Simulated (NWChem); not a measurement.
# C4H4O (furan) at PBE0/def2-SVP

We compute energy and forces of C4H4O (furan). 

Program for the calculation: NWChem 7.3.0.

**The experiment to reproduce.**

NIST CCCBDB quotes, for the gas: dipole moment 0.66 D.

The results are compared with them further down.

**1. The molecule**

C4H4O has 9 atoms, charge 0, and is taken as a singlet. SMILES: `c1ccoc1`. The coordinates come from a PBE0-D4/def2-TZVP relaxation.

Bond lengths: C1–C2 1.427 Å, C2–C3 1.353 Å, C3–O4 1.351 Å, C1–C5 1.353 Å, O4–C5 1.351 Å, C1–H6 1.078 Å, C2–H7 1.078 Å, C3–H8 1.077 Å, C5–H9 1.077 Å. Some angles: C1–C2–C3 106.0°, C2–C1–C5 106.0°, C2–C3–O4 110.5°, C3–O4–C5 107.0°, C1–C5–O4 110.5°, C1–C2–H7 127.6°, C3–C2–H7 126.5°, C2–C1–H6 127.6°, C5–C1–H6 126.5°, C2–C3–H8 133.4°.

**2. Energy and forces at PBE0/def2-SVP**

c4h4o.nw reads:

```
echo
start c4h4o
memory total 2200 mb

geometry units angstrom noautosym nocenter noautoz
   C      0.281100     0.977400    -0.084000
   C      0.817600    -0.248800    -0.579600
   C     -0.000500    -1.224800    -0.122600
   O     -1.001000    -0.697400     0.616400
   C     -0.817300     0.641100     0.630900
   H      0.663600     1.973100    -0.240900
   H      1.694300    -0.382300    -1.192800
   H     -0.006600    -2.296600    -0.230700
   H     -1.542600     1.212000     1.186300
end

basis spherical bse
   C library def2-SVP
   O library def2-SVP
   H library def2-SVP
end

dft
   xc pbe0
   mult 1
   grid fine
   convergence energy 1e-08
   iterations 100
   mulliken
   noprint "final vectors analysis"
end

task dft gradient
```

Run with:

```
$ nwchem c4h4o.nw > c4h4o.out
```

Output:

```text
============================== echo of input deck ==============================
echo
start c4h4o
memory total 2200 mb

geometry units angstrom noautosym nocenter noautoz
   C      0.281100     0.977400    -0.084000
   C      0.817600    -0.248800    -0.579600
   C     -0.000500    -1.224800    -0.122600
   O     -1.001000    -0.697400     0.616400
   C     -0.817300     0.641100     0.630900
   H      0.663600     1.973100    -0.240900
   H      1.694300    -0.382300    -1.192800
   H     -0.006600    -2.296600    -0.230700
   H     -1.542600     1.212000     1.186300
end

basis spherical bse
   C library def2-SVP
   O library def2-SVP
   H library def2-SVP
end

dft
   xc pbe0
   mult 1
   grid fine
   convergence energy 1e-08
   iterations 100
   mulliken
   noprint "final vectors analysis"
end

task dft gradient
================================================================================

             Northwest Computational Chemistry Package (NWChem) 7.3.0
             --------------------------------------------------------

           Job information
           ---------------

    nwchem branch   = 7.3.0
    use scalapack   = T
    input           = c4h4o.nw
    prefix          = c4h4o.
    data base       = ./c4h4o.db
    status          = startup
    nproc           =        1

           Memory information
           ------------------

    heap     =     72089600 doubles =      550.0 Mbytes
    stack    =     72089597 doubles =      550.0 Mbytes
    global   =    144179200 doubles =     1100.0 Mbytes (distinct from heap & stack)
    total    =    288358397 doubles =     2200.0 Mbytes
    verify   = yes
    hardfail = no

           Directory information
           ---------------------

  0 permanent = .
  0 scratch   = .

                                NWChem Input Module
                                -------------------

 Scaling coordinates for geometry "geometry" by  1.889725989
 (inverse scale =  0.529177249)

                             Geometry "geometry" -> ""
                             -------------------------

 Output coordinates in angstroms (scale by  1.889725989 to convert to a.u.)

  No.       Tag          Charge          X              Y              Z
 ---- ---------------- ---------- -------------- -------------- --------------
    1 C                    6.0000     0.28110000     0.97740000    -0.08400000
    2 C                    6.0000     0.81760000    -0.24880000    -0.57960000
    3 C                    6.0000    -0.00050000    -1.22480000    -0.12260000
    4 O                    8.0000    -1.00100000    -0.69740000     0.61640000
    5 C                    6.0000    -0.81730000     0.64110000     0.63090000
    6 H                    1.0000     0.66360000     1.97310000    -0.24090000
    7 H                    1.0000     1.69430000    -0.38230000    -1.19280000
    8 H                    1.0000    -0.00660000    -2.29660000    -0.23070000
    9 H                    1.0000    -1.54260000     1.21200000     1.18630000

      Atomic Mass
      -----------

      C                 12.000000
      O                 15.994910
      H                  1.007825

 Effective nuclear repulsion energy (a.u.)     161.7916556127

            Nuclear Dipole moment (a.u.)
            ----------------------------
        X                 Y               Z
 ---------------- ---------------- ----------------
   -10.4197601284    -7.9436521656     6.6542921236

            XYZ format geometry
            -------------------
     9
 geometry
 C                     0.28110000     0.97740000    -0.08400000
 C                     0.81760000    -0.24880000    -0.57960000
 C                    -0.00050000    -1.22480000    -0.12260000
 O                    -1.00100000    -0.69740000     0.61640000
 C                    -0.81730000     0.64110000     0.63090000
 H                     0.66360000     1.97310000    -0.24090000
 H                     1.69430000    -0.38230000    -1.19280000
 H                    -0.00660000    -2.29660000    -0.23070000
 H                    -1.54260000     1.21200000     1.18630000

 ==============================================================================
                                internuclear distances
 ------------------------------------------------------------------------------
       center one      |      center two      | atomic units |  angstroms
 ------------------------------------------------------------------------------
    2 C                |   1 C                |     2.69710  |     1.42724
    3 C                |   2 C                |     2.55687  |     1.35304
    4 O                |   3 C                |     2.55307  |     1.35103
    5 C                |   1 C                |     2.55684  |     1.35302
    5 C                |   4 O                |     2.55326  |     1.35112
    6 H                |   1 C                |     2.03735  |     1.07812
    7 H                |   2 C                |     2.03744  |     1.07816
    8 H                |   3 C                |     2.03572  |     1.07725
    9 H                |   5 C                |     2.03570  |     1.07724
 ------------------------------------------------------------------------------
                         number of included internuclear distances:          9
 ==============================================================================

 ==============================================================================
                                 internuclear angles
 ------------------------------------------------------------------------------
        center 1       |       center 2       |       center 3       |  degrees
 ------------------------------------------------------------------------------
    2 C                |   1 C                |   5 C                |   105.97
    2 C                |   1 C                |   6 H                |   127.56
    5 C                |   1 C                |   6 H                |   126.47
    1 C                |   2 C                |   3 C                |   105.97
    1 C                |   2 C                |   7 H                |   127.56
    3 C                |   2 C                |   7 H                |   126.47
    2 C                |   3 C                |   4 O                |   110.54
    2 C                |   3 C                |   8 H                |   133.41
    4 O                |   3 C                |   8 H                |   116.05
    3 C                |   4 O                |   5 C                |   106.97
    1 C                |   5 C                |   4 O                |   110.54
    1 C                |   5 C                |   9 H                |   133.42
    4 O                |   5 C                |   9 H                |   116.04
 ------------------------------------------------------------------------------
                            number of included internuclear angles:         13
 ==============================================================================

                      Basis "ao basis" -> "" (spherical)
                      -----
  [basis functions not shown]

 Summary of "ao basis" -> "" (spherical)
 ------------------------------------------------------------------------------
       Tag                 Description            Shells   Functions and Types
 ---------------- ------------------------------  ------  ---------------------
 C                          def2-SVP                 6       14   3s2p1d
 O                          def2-SVP                 6       14   3s2p1d
 H                          def2-SVP                 3        5   2s1p

                                 NWChem DFT Module
                                 -----------------

 Summary of "ao basis" -> "ao basis" (spherical)
 ------------------------------------------------------------------------------
       Tag                 Description            Shells   Functions and Types
 ---------------- ------------------------------  ------  ---------------------
 C                          def2-SVP                 6       14   3s2p1d
 O                          def2-SVP                 6       14   3s2p1d
 H                          def2-SVP                 3        5   2s1p

  Caching 1-el integrals
  itol2e modified to match energy
  convergence criterion.
  tol_rho modified to match energy
  convergence criterion.

            General Information
            -------------------
          SCF calculation type: DFT
          Wavefunction type:  closed shell.
          No. of atoms     :     9
          No. of electrons :    36
           Alpha electrons :    18
            Beta electrons :    18
          Charge           :     0
          Spin multiplicity:     1
          Use of symmetry is: off; symmetry adaption is: off
          Maximum number of iterations: 100
          AO basis - number of functions:    90
                     number of shells:    42
          Convergence on energy requested:  1.00D-08
          Convergence on density requested:  1.00D-05
          Convergence on gradient requested:  5.00D-04

              XC Information
              --------------
                         PBE0 Method XC Functional
                     Hartree-Fock (Exact) Exchange  0.250
          PerdewBurkeErnzerhof Exchange Functional  0.750
            Perdew 1991 LDA Correlation Functional  1.000 local
           PerdewBurkeErnz. Correlation Functional  1.000 non-local

             Grid Information
             ----------------
          Grid used for XC integration:  fine
          Radial quadrature: Mura-Knowles
          Angular quadrature: Lebedev.
          Tag              B.-S. Rad. Rad. Pts. Rad. Cut. Ang. Pts.
          ---              ---------- --------- --------- ---------
          C                   0.70       70          10.0       590
          O                   0.60       70          10.0       590
          H                   0.35       60          11.0       590
          Grid pruning is: on
          Number of quadrature shells:   590
          Spatial weights used:  Erf1

          Convergence Information
          -----------------------
          Convergence aids based upon iterative change in
          total energy or number of iterations.
          Levelshifting, if invoked, occurs when the
          HOMO/LUMO gap drops below (HL_TOL):  1.00D-02
          DIIS, if invoked, will attempt to extrapolate
          using up to (NFOCK): 10 stored Fock matrices.

                    Damping( 0%)  Levelshifting(0.5)       DIIS
                  --------------- ------------------- ---------------
          dE  on:    start            ASAP                start
          dE off:    2 iters        100 iters           100 iters

      Screening Tolerance Information
      -------------------------------
          Density screening/tol_rho:  1.00D-11
          AO Gaussian exp screening on grid/accAOfunc:  18
          CD Gaussian exp screening on grid/accCDfunc:  20
          XC Gaussian exp screening on grid/accXCfunc:  20
          Schwarz screening/accCoul:  1.00D-09

      Superposition of Atomic Density Guess
      -------------------------------------

 Sum of atomic energies:        -227.18751202

      Non-variational initial energy
      ------------------------------

 Total energy =    -230.576773
 1-e energy   =    -627.150721
 2-e energy   =     234.782292
 HOMO         =      -0.240371
 LUMO         =       0.030596

   Time after variat. SCF:      0.3

     ---------------------------------------------
      Total Density - Mulliken Population Analysis
     ---------------------------------------------

    Atom       Charge   Shell Charges
 -----------   ------   -------------------------------------------------------
    1 C    6     6.23   1.99  0.97  0.31  2.06  0.87  0.04
    2 C    6     6.23   1.99  0.97  0.31  2.06  0.87  0.04
    3 C    6     5.75   1.99  0.94  0.28  1.81  0.67  0.06
    4 O    8     8.37   1.99  1.10  0.65  2.87  1.76  0.02
    5 C    6     5.75   1.99  0.94  0.28  1.81  0.67  0.06
    6 H    1     0.90   0.67  0.21  0.03
    7 H    1     0.90   0.67  0.21  0.03
    8 H    1     0.92   0.68  0.22  0.02
    9 H    1     0.92   0.68  0.22  0.02
   Time prior to 1st pass:      0.3

 Grid_pts file          = ./c4h4o.gridpts.0
 Record size in doubles =  12289        No. of grid_pts per rec  =   3070
 Max. records in memory =    126        Max. recs in file   = *********

           Memory utilization after 1st SCF pass:
           Heap Space remaining (MW):       36.97            36969392
          Stack Space remaining (MW):       72.09            72088900

   convergence    iter        energy       DeltaE   RMS-Dens  Diis-err    time
 ---------------- ----- ----------------- --------- --------- ---------  ------
 d= 0,ls=0.0,diis     1   -229.5429785982 -3.91D+02  7.38D-03  3.96D-01     2.1
 d= 0,ls=0.0,diis     2   -229.5674385713 -2.45D-02  4.66D-03  2.08D-01     3.2
 d= 0,ls=0.0,diis     3   -229.5850730225 -1.76D-02  2.29D-03  5.76D-02     4.4
 d= 0,ls=0.0,diis     4   -229.5921644194 -7.09D-03  5.80D-04  5.23D-03     5.6
 d= 0,ls=0.0,diis     5   -229.5927310302 -5.67D-04  1.13D-04  4.46D-04     7.2
  Resetting Diis
 d= 0,ls=0.0,diis     6   -229.5927691463 -3.81D-05  3.11D-05  1.17D-05     8.6
 d= 0,ls=0.0,diis     7   -229.5927706021 -1.46D-06  1.31D-05  6.91D-07     9.8
 d= 0,ls=0.0,diis     8   -229.5927705825  1.96D-08  7.11D-06  9.69D-07    11.0
 d= 0,ls=0.0,diis     9   -229.5927706781 -9.56D-08  1.63D-06  6.10D-08    12.1
 d= 0,ls=0.0,diis    10   -229.5927706840 -5.94D-09  5.58D-07  1.94D-09    13.3

         Total DFT energy =     -229.592770684047
      One electron energy =     -630.730452227295
           Coulomb energy =      270.834800303042
    Exchange-Corr. energy =      -31.488774372485
 Nuclear repulsion energy =      161.791655612691

 Numeric. integr. density =       35.999998751549

     Total iterative time =     13.0s

     ---------------------------------------------
      Total Density - Mulliken Population Analysis
     ---------------------------------------------

    Atom       Charge   Shell Charges
 -----------   ------   -------------------------------------------------------
    1 C    6     6.07   1.99  0.90  0.30  2.11  0.74  0.04
    2 C    6     6.07   1.99  0.90  0.30  2.11  0.74  0.04
    3 C    6     5.88   1.99  0.91  0.25  2.05  0.62  0.07
    4 O    8     8.24   1.99  1.10  0.65  2.86  1.61  0.02
    5 C    6     5.88   1.99  0.91  0.25  2.05  0.62  0.07
    6 H    1     0.97   0.75  0.20  0.02
    7 H    1     0.97   0.75  0.20  0.02
    8 H    1     0.96   0.75  0.19  0.02
    9 H    1     0.96   0.75  0.19  0.02

     -------------------------------------------
      Total Density - Lowdin Population Analysis
     -------------------------------------------

    Atom       Charge   Shell Charges
 -----------   ------   -------------------------------------------------------
    1 C    6     6.09   1.97  0.60  0.30  1.93  1.20  0.09
    2 C    6     6.09   1.97  0.60  0.30  1.93  1.20  0.09
    3 C    6     5.98   1.96  0.60  0.30  1.88  1.08  0.15
    4 O    8     8.00   1.97  0.90  0.56  2.71  1.82  0.04
    5 C    6     5.98   1.96  0.60  0.30  1.88  1.08  0.15
    6 H    1     0.96   0.63  0.26  0.07
    7 H    1     0.96   0.63  0.26  0.07
    8 H    1     0.97   0.64  0.26  0.07
    9 H    1     0.97   0.64  0.26  0.07

 center of mass
 --------------
 x =  -0.32849331 y =  -0.24740009 z =   0.20872931

 moments of inertia (a.u.)
 ------------------
         249.635414567458         -10.682231403172          88.421136338138
         -10.682231403172         192.753579327387         -12.399460614859
          88.421136338138         -12.399460614859         318.941905026675

     Multipole analysis of the density
     ---------------------------------

     L   x y z        total         alpha         beta         nuclear
     -   - - -        -----         -----         ----         -------
     0   0 0 0     -0.000000    -18.000000    -18.000000     36.000000

     1   1 0 0      0.160668      5.290214      5.290214    -10.419760
     1   0 1 0      0.110074      4.026863      4.026863     -7.943652
     1   0 0 1     -0.098304     -3.376298     -3.376298      6.654292

     2   2 0 0    -21.274617    -50.275199    -50.275199     79.275781
     2   1 1 0     -0.853768     -3.426117     -3.426117      5.998465
     2   1 0 1     -1.548974     26.051022     26.051022    -53.651017
     2   0 2 0    -18.712223    -66.928213    -66.928213    115.144202
     2   0 1 1      1.077340     -3.406802     -3.406802      7.890945
     2   0 0 2    -22.242798    -29.900328    -29.900328     37.557858

            General Information
            -------------------
          SCF calculation type: DFT
          Wavefunction type:  closed shell.
          No. of atoms     :     9
          No. of electrons :    36
           Alpha electrons :    18
            Beta electrons :    18
          Charge           :     0
          Spin multiplicity:     1
          Use of symmetry is: off; symmetry adaption is: off
          Maximum number of iterations: 100
          AO basis - number of functions:    90
                     number of shells:    42
          Convergence on energy requested:  1.00D-08
          Convergence on density requested:  1.00D-05
          Convergence on gradient requested:  5.00D-04

              XC Information
              --------------
                         PBE0 Method XC Functional
                     Hartree-Fock (Exact) Exchange  0.250
          PerdewBurkeErnzerhof Exchange Functional  0.750
            Perdew 1991 LDA Correlation Functional  1.000 local
           PerdewBurkeErnz. Correlation Functional  1.000 non-local

             Grid Information
             ----------------
          Grid used for XC integration:  fine
          Radial quadrature: Mura-Knowles
          Angular quadrature: Lebedev.
          Tag              B.-S. Rad. Rad. Pts. Rad. Cut. Ang. Pts.
          ---              ---------- --------- --------- ---------
          C                   0.70       70          10.0       590
          O                   0.60       70          10.0       590
          H                   0.35       60          11.0       590
          Grid pruning is: on
          Number of quadrature shells:   590
          Spatial weights used:  Erf1

          Convergence Information
          -----------------------
          Convergence aids based upon iterative change in
          total energy or number of iterations.
          Levelshifting, if invoked, occurs when the
          HOMO/LUMO gap drops below (HL_TOL):  1.00D-02
          DIIS, if invoked, will attempt to extrapolate
          using up to (NFOCK): 10 stored Fock matrices.

                    Damping( 0%)  Levelshifting(0.5)       DIIS
                  --------------- ------------------- ---------------
          dE  on:    start            ASAP                start
          dE off:    2 iters        100 iters           100 iters

      Screening Tolerance Information
      -------------------------------
          Density screening/tol_rho:  1.00D-11
          AO Gaussian exp screening on grid/accAOfunc:  18
          CD Gaussian exp screening on grid/accCDfunc:  20
          XC Gaussian exp screening on grid/accXCfunc:  20
          Schwarz screening/accCoul:  1.00D-09

                            NWChem DFT Gradient Module
                            --------------------------

  charge          =   0.00
  wavefunction    = closed shell

                         DFT ENERGY GRADIENTS

    atom               coordinates                        gradient
                 x          y          z           x          y          z
   1 C       0.531202   1.847018  -0.158737   -0.003419   0.000514   0.002476
   2 C       1.545040  -0.470164  -1.095285   -0.001592  -0.003901   0.000612
   3 C      -0.000945  -2.314536  -0.231680    0.007441  -0.000597  -0.005125
   4 O      -1.891616  -1.317895   1.164827   -0.002249  -0.001614   0.001405
   5 C      -1.544473   1.211503   1.192228    0.003601   0.008218  -0.001679
   6 H       1.254022   3.728618  -0.455235   -0.002698  -0.006608   0.001157
   7 H       3.201763  -0.722442  -2.254065   -0.005882   0.000710   0.004089
   8 H      -0.012472  -4.339945  -0.435960   -0.000065   0.007271   0.000809
   9 H      -2.915091   2.290348   2.241782    0.004863  -0.003994  -0.003745

                 ----------------------------------------
                 |  Time  |  1-e(secs)   |  2-e(secs)   |
                 ----------------------------------------
                 |  CPU   |       0.01   |       1.42   |
                 ----------------------------------------
                 |  WALL  |       0.01   |       1.42   |
                 ----------------------------------------

 Task  times  cpu:       15.9s     wall:       15.9s
 Total times  cpu:       15.9s     wall:       15.9s
```

Run time: 17 s. Hardware: 1 thread of Intel Xeon 6975P-C (Granite Rapids), shared host; peak memory 0.12 GiB.

**3. Results**

At PBE0/def2-SVP:

| quantity | value |
| --- | --- |
| total energy | -229.59277 Eh |
| dipole moment | 0.55 D |
| largest force on an atom | 0.469 eV/Å |

What this shows: Mulliken charges run from -0.24 on O4 to +0.12 on C3. The largest force is 0.47 eV/Å: the shape isn't a stationary point for this species at this level. The measured dipole moment is 0.66 D (NIST CCCBDB); the computed value is 0.11 D (16 %) too low.
